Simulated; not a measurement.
# A workflow on CH4S (methanethiol)

We compute a series of 32 runs (HF/STO-3G, UHF/STO-3G, HF/3-21G, UHF/3-21G, HF/6-31G*, UHF/6-31G*, B3LYP/6-31G*, UB3LYP/6-31G*, and more) of CH4S. 

The calculation is run with an electronic-structure code.

**Experimental background.**

From NIST CCCBDB, for the gas: dipole moment 1.52 D; vertical ionisation energy 9.44 eV; adiabatic ionisation energy 9.44 eV.

How close the calculation comes is told below.

### Step 1. Starting point

CH4S: 6 atoms, total charge 0, spin state singlet. As SMILES, `CS`. The shape is that of a PBE0-D4/def2-TZVP optimisation. The run starts from this shape.

Bond lengths: C1–S2 1.806 Å, C1–H3 1.089 Å, C1–H4 1.090 Å, C1–H5 1.089 Å, S2–H6 1.342 Å. Angles: C1–S2–H6 97.1°, S2–C1–H3 111.5°, S2–C1–H4 106.2°, S2–C1–H5 111.5°, H3–C1–H4 108.6°, H3–C1–H5 110.3°, H4–C1–H5 108.6°.

### Step 2. A geometry optimisation at HF/STO-3G (run 1)

The input, run.yaml:

```yaml
crystal:
  periodic: [false, false, false]
  atoms:
    - symbol: C
      position_ang: [-0.144730, -0.282510, -0.375110]
    - symbol: S
      position_ang: [0.565000, 0.041950, 1.253720]
    - symbol: H
      position_ang: [-1.183620, 0.040360, -0.430010]
    - symbol: H
      position_ang: [-0.109440, -1.363350, -0.511920]
    - symbol: H
      position_ang: [0.439040, 0.186520, -1.166170]
    - symbol: H
      position_ang: [0.433740, 1.377050, 1.229490]
basis:
  gaussian:
    orbitals: STO-3G
hamiltonian:
  xc: hf
relax:
  f_tol: 0.002
output:
  orbitals: {seedname: orbitals}
```

Started as:

```
$ dft run run.yaml --threads 1 --pin off --max-ram 3480MiB --events-out events.jsonl --progress --plain --runs-dir runs
```

What it wrote:

```text
Warning: RAYON_NUM_THREADS=1 ignored (pool sized by the plan → 1); use --threads N
The last accepted step is kept in runs//last_step.txt (removed where the run ends without a failure and the disk answers)
[... 49 lines left out ...]
Total energy: -11779.70232986 eV, -432.8960760534 hartree
[... 6 lines left out ...]
Dipole moment:    -0.077803     0.108235    -0.150004 e Å
```

It took 0.9 s on 1 thread of Intel Xeon 6975P-C (Granite Rapids), shared host; peak memory 0.11 GiB.

Step by step:

```tsv
step	energy from the first frame kept (eV)	largest force (eV/Å)
1	0.0000	0.6204
2	-0.0137	0.3635
3	-0.0162	0.0448
4	-0.0163	0.0123
5	-0.0163	0.0030
6	-0.0163	0.0006
```

After the run. Bond lengths: C1–S2 1.798 Å, C1–H3 1.087 Å, C1–H4 1.085 Å, C1–H5 1.087 Å, S2–H6 1.331 Å. Angles: C1–S2–H6 95.4°, S2–C1–H3 112.2°, S2–C1–H4 108.5°, S2–C1–H5 112.2°, H3–C1–H4 107.8°, H3–C1–H5 108.1°, H4–C1–H5 107.8°.

### Step 3. The harmonic vibrations at HF/STO-3G (run 2)

The input, run.yaml:

```yaml
basis:
  gaussian: {orbitals: STO-3G}
crystal:
  periodic: [false, false, false]
  atoms:
    - symbol: C
      position_ang: [-0.135514, -0.285728, -0.355433]
    - symbol: S
      position_ang: [0.569866, 0.043606, 1.264776]
    - symbol: H
      position_ang: [-1.167984, 0.045343, -0.428529]
    - symbol: H
      position_ang: [-0.117312, -1.356767, -0.527965]
    - symbol: H
      position_ang: [0.429283, 0.189218, -1.153166]
    - symbol: H
      position_ang: [0.421651, 1.364348, 1.200317]
hamiltonian: {xc: hf}
phonons: {temperatures: {t_min: 298.15, t_max: 298.15, t_step: 1}}
```

Started as:

```
$ dft run run.yaml --threads 1 --pin off --max-ram 3480MiB --events-out events.jsonl --progress --plain --runs-dir runs
```

What it wrote:

```text
Warning: RAYON_NUM_THREADS=1 ignored (pool sized by the plan → 1); use --threads N
[... 201 lines left out ...]
Total energy: -11779.70232963 eV, -432.8960760448 hartree
[... 6 lines left out ...]
Dipole moment:    -0.077803     0.108235    -0.150005 e Å
Vibrations: 262.57 952.52 1001.50 1169.08 1355.14 1710.47 1830.09 1840.99 3274.89 3553.87 3730.96 3747.78 cm⁻¹, zero-point energy 1.514458 eV
```

Wall time 2.9 s (1 thread of Intel Xeon 6975P-C (Granite Rapids), shared host).

Runs 3 to 24 aren't shown in full; the table further down has their settings and results.

### Step 4. A geometry optimisation at B3LYP-D4/def2-TZVP (run 25)

The input, in.yaml:

```yaml
crystal:
  periodic: [false, false, false]
  atoms:
    - {symbol: C, position_ang: [-0.144730, -0.282510, -0.375110]}
    - {symbol: S, position_ang: [0.565000, 0.041950, 1.253720]}
    - {symbol: H, position_ang: [-1.183620, 0.040360, -0.430010]}
    - {symbol: H, position_ang: [-0.109440, -1.363350, -0.511920]}
    - {symbol: H, position_ang: [0.439040, 0.186520, -1.166170]}
    - {symbol: H, position_ang: [0.433740, 1.377050, 1.229490]}
basis:
  gaussian:
    orbitals: def2-TZVP
hamiltonian:
  xc: {name: B3LYP}
  dispersion: d4
relax:
  f_tol: 0.002
output: {orbitals: {seedname: orbitals}}
```

Started as:

```
$ dft run in.yaml --threads 1 --pin off --max-ram 3480MiB --events-out events.jsonl --progress --plain --runs-dir runs
```

What it wrote:

```text
Warning: RAYON_NUM_THREADS=1 ignored (pool sized by the plan → 1); use --threads N
[... 1 set-up line as earlier in the session ...]
[... 18 lines left out ...]
627 factors; their error is unknown
[... 5 lines left out ...]
627 factors; their error is unknown
[... 5 lines left out ...]
627 factors; their error is unknown
[... 6 lines left out ...]
627 factors; their error is unknown
[... 5 lines left out ...]
627 factors; their error is unknown
[... 4 lines left out ...]
627 factors; their error is unknown
[... 4 lines left out ...]
Total energy: -11939.12286203 eV, -438.7546725515 hartree
[... 6 lines left out ...]
Dipole moment:    -0.135149     0.097260    -0.278588 e Å
```

Run time: 6 s. Hardware: 1 thread of Intel Xeon 6975P-C (Granite Rapids), shared host; peak memory 0.16 GiB.

The path in brief:

```tsv
step	energy from the first frame kept (eV)	largest force (eV/Å)
1	0.0000	0.3078
2	-0.0019	0.1957
3	-0.0027	0.0601
4	-0.0027	0.0652
5	-0.0028	0.0032
6	-0.0028	0.0003
```

After the run. Bond lengths: C1–S2 1.823 Å, C1–H3 1.088 Å, C1–H4 1.089 Å, C1–H5 1.088 Å, S2–H6 1.343 Å. Angles: C1–S2–H6 97.1°, S2–C1–H3 111.3°, S2–C1–H4 106.1°, S2–C1–H5 111.3°, H3–C1–H4 108.8°, H3–C1–H5 110.3°, H4–C1–H5 108.8°.

Runs 26 to 31 aren't shown in full; the table further down has their settings and results.

### Step 5. The harmonic vibrations at CCSD/cc-pVDZ (run 32)

The input, in.yaml:

```yaml
crystal:
  periodic: [false, false, false]
  atoms:
    - {symbol: C, position_ang: [-0.145580, -0.286442, -0.377763]}
    - {symbol: S, position_ang: [0.574097, 0.043053, 1.273995]}
    - {symbol: H, position_ang: [-1.195451, 0.043955, -0.433357]}
    - {symbol: H, position_ang: [-0.111506, -1.379185, -0.519620]}
    - {symbol: H, position_ang: [0.443666, 0.191601, -1.176979]}
    - {symbol: H, position_ang: [0.434764, 1.387037, 1.233723]}
basis:
  gaussian: {orbitals: cc-pVDZ}
correlation: {method: ccsd}
accuracy: high
scf: {omitted_lower_state_checks: [cluster_reference]}
phonons: {temperatures: {t_min: 298.15, t_max: 298.15, t_step: 1}}
```

Started as:

```
$ dft run in.yaml --threads 1 --pin off --max-ram 3480MiB --events-out events.jsonl --progress --plain --runs-dir runs
```

What it wrote:

```text
Warning: RAYON_NUM_THREADS=1 ignored (pool sized by the plan → 1); use --threads N
[... 11 lines left out ...]
6 core orbitals not correlated: weight in the atoms' cores, before any rotation towards them, 1.000 or more for the frozen orbitals, at most 0.000 for the correlated occupied ones
[... 208 lines left out ...]
6 core orbitals not correlated: weight in the atoms' cores, before any rotation towards them, 1.000 or more for the frozen orbitals, at most 0.000 for the correlated occupied ones
[... 207 lines left out ...]
6 core orbitals not correlated: weight in the atoms' cores, before any rotation towards them, 1.000 or more for the frozen orbitals, at most 0.000 for the correlated occupied ones
[... 185 lines left out ...]
Dipole moment:    -0.126358     0.114190    -0.255850 e Å
[... 1 line left out ...]
Checks for a lower state left out: cluster_reference
```

It took 59 s on 1 thread of Intel Xeon 6975P-C (Granite Rapids), shared host; peak memory 0.24 GiB.

### Step 6. All runs side by side

```tsv
run	level	task	walk f tol	partner	energy (Eh)	dipole moment (D)	wall time
1	HF/STO-3G	optimise	0.002	base	-432.896076	0.96	0.9 s
2	HF/STO-3G	frequencies	–	base	-432.896076	0.96	2.9 s
3	UHF/STO-3G	energy	–	cation	-432.672867	–	0.06 s
4	UHF/STO-3G	optimise	–	cation	-432.675826	–	0.78 s
5	HF/3-21G	optimise	0.002	base	-435.526284	2.12	1.1 s
6	HF/3-21G	frequencies	–	base	-435.526283	2.12	2.1 s
7	UHF/3-21G	energy	–	cation	-435.207640	–	0.1 s
8	UHF/3-21G	optimise	–	cation	-435.208769	–	0.96 s
9	HF/6-31G* (Cartesian functions)	optimise	0.002	base	-437.700319	1.79	1.9 s
10	HF/6-31G* (Cartesian functions)	frequencies	–	base	-437.700319	1.79	7.8 s
11	UHF/6-31G* (Cartesian functions)	energy	–	cation	-437.392263	–	0.18 s
12	UHF/6-31G* (Cartesian functions)	optimise	–	cation	-437.393158	–	1.8 s
13	B3LYP/6-31G* (Cartesian functions)	optimise	0.002	base	-438.698345	1.74	3.9 s
14	B3LYP/6-31G* (Cartesian functions)	frequencies	–	base	-438.698345	1.74	9 s
15	UB3LYP/6-31G* (Cartesian functions)	energy	–	cation	-438.353708	–	0.7 s
16	UB3LYP/6-31G* (Cartesian functions)	optimise	–	cation	-438.355131	–	4.8 s
17	PBE/def2-SVP	optimise	0.002	base	-438.306334	1.49	3 s
18	PBE/def2-SVP	frequencies	–	base	-438.306334	1.49	6.6 s
19	UPBE/def2-SVP	energy	–	cation	-437.966743	–	0.58 s
20	UPBE/def2-SVP	optimise	–	cation	-437.968991	–	4.2 s
21	MP2/6-31G* (Cartesian functions)	optimise	0.002	base	-437.952666	1.75	2 s
22	MP2/6-31G* (Cartesian functions)	frequencies	–	base	-437.952666	1.75	6.6 s
23	UMP2/6-31G* (Cartesian functions)	energy	–	cation	-437.620882	–	0.2 s
24	UMP2/6-31G* (Cartesian functions)	optimise	–	cation	-437.622104	–	2.5 s
25	B3LYP-D4/def2-TZVP	optimise	0.002	base	-438.754673	1.56	6 s
26	B3LYP-D4/def2-TZVP	frequencies	–	base	-438.754673	1.56	22 s
27	PBE-D3(BJ)/def2-TZVP	optimise	0.002	base	-438.496870	1.55	5.4 s
28	PBE-D3(BJ)/def2-TZVP	frequencies	–	base	-438.496870	1.55	11 s
29	CCSD(T)/cc-pVDZ	optimise	0.002	base	-438.055324	1.46	22 s
30	CCSD(T)/cc-pVDZ	frequencies	–	base	-438.055324	1.46	70 s
31	CCSD/cc-pVDZ	optimise	0.002	base	-438.047004	1.48	19 s
32	CCSD/cc-pVDZ	frequencies	–	base	-438.047004	1.48	59 s
```

### Step 7. Results

| quantity | value |
| --- | --- |
| run 32, CCSD/cc-pVDZ: total energy | -438.04700 Eh |
| run 32, CCSD/cc-pVDZ: dipole moment (correlated density) | 1.48 D |
| run 32, CCSD/cc-pVDZ: correlation energy (6 core orbitals frozen) | -322.0 mEh |
| run 32, CCSD/cc-pVDZ: T1 diagnostic | 0.008 |
| run 32, CCSD/cc-pVDZ: largest force on an atom | 0.001 eV/Å |
| run 32, CCSD/cc-pVDZ: lowest harmonic wavenumber | 251 cm⁻¹ |
| run 32, CCSD/cc-pVDZ: highest harmonic wavenumber | 3181 cm⁻¹ |
| run 32, CCSD/cc-pVDZ: zero-point energy | 121.8 kJ/mol |
| vertical ionisation energy (to the doublet cation), HF/STO-3G | 6.074 eV |
| vertical ionisation energy (to the doublet cation), HF/3-21G | 8.671 eV |
| vertical ionisation energy (to the doublet cation), B3LYP/6-31G* | 9.378 eV |
| vertical ionisation energy (to the doublet cation), PBE/def2-SVP | 9.241 eV |
| vertical ionisation energy (to the doublet cation), MP2/6-31G* | 9.028 eV |
| adiabatic ionisation energy (to the doublet cation, no zero-point term), HF/STO-3G | 5.993 eV |
| adiabatic ionisation energy (to the doublet cation, no zero-point term), HF/3-21G | 8.640 eV |
| adiabatic ionisation energy (to the doublet cation, no zero-point term), PBE/def2-SVP | 9.180 eV |

What this shows: At HF/STO-3G: removing an electron at fixed nuclei costs 6.07 eV (586 kJ/mol). In a minimal basis such a difference can be off by several eV, whatever the method. At HF/3-21G: the vertical ionisation energy comes to 8.67 eV (200 kcal/mol). At B3LYP/6-31G*: removing an electron at fixed nuclei costs 9.38 eV (216 kcal/mol). The measured vertical value is 9.44 eV (NIST CCCBDB): this level is 0.06 eV (0.7 %) too low. At PBE/def2-SVP: removing an electron at fixed nuclei costs 9.24 eV (892 kJ/mol). Totals of different functionals can't be ranked against each other. In runs 1, 2, 3, 4 the basis is minimal, so the values are rough. All runs together took 4.6 min, the longest 70 s.
